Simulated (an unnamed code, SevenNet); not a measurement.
## Lattice parameter a of cubic ReO₃: levels of theory against measurement

Reference value: 3.750 Å (measured, 12 K, no zero-point or thermal correction; as tabulated in Božin et al. (2012), arXiv:1206.7116).

**Question.** What do SevenNet-l3i5, LDA, PBE, PBEsol, PBEsol+SOC, r²SCAN, r²SCAN+SOC, HSE06, PBE0 give, and how far is each from the reference?

**Answer.** 
```csv
level (code),value (Å),difference (%)
SevenNet-l3i5 (SevenNet),3.793,+1.15
LDA (unnamed code),3.723,-0.72
PBE (unnamed code),3.775,+0.67
PBEsol (unnamed code),3.746,-0.11
PBEsol+SOC (unnamed code),3.747,-0.08
r²SCAN (unnamed code),3.746,-0.11
r²SCAN+SOC (unnamed code),3.746,-0.11
HSE06 (unnamed code),3.727,-0.61
PBE0 (unnamed code),3.727,-0.61
```

Nearest, and too close to rank with a margin of 0.33 % picked here for doubts on the reference and the settings, and for temperature and zero-point motion: PBEsol+SOC (-0.08 %), PBEsol (-0.11 %), r²SCAN (-0.11 %), r²SCAN+SOC (-0.11 %). Farthest off: SevenNet-l3i5 (+1.15 %). Within 0.5 %: PBEsol, PBEsol+SOC, r²SCAN, r²SCAN+SOC.

The measured value isn't corrected to a static lattice, so vibrations enter the comparison. A static lattice is as a rule a little smaller than the measured one, but ReO₃ shrinks on heating at low temperature, so the rule may not hold here.  Density-functional levels without +SOC have no spin–orbit coupling. HSE06, PBE0: the run has no spin polarisation, so it can have missed a magnetic state. Cutoffs and k meshes differ between the levels. The unnamed code's density-functional and Hartree–Fock values are scalar-relativistic unless marked +SOC, with PAW data made under PBE.

Machine-learned potentials (SevenNet-l3i5) are trained on DFT data, which may include these solids.

Differences are worked out from the printed values.

The unnamed code is a first-principles code.
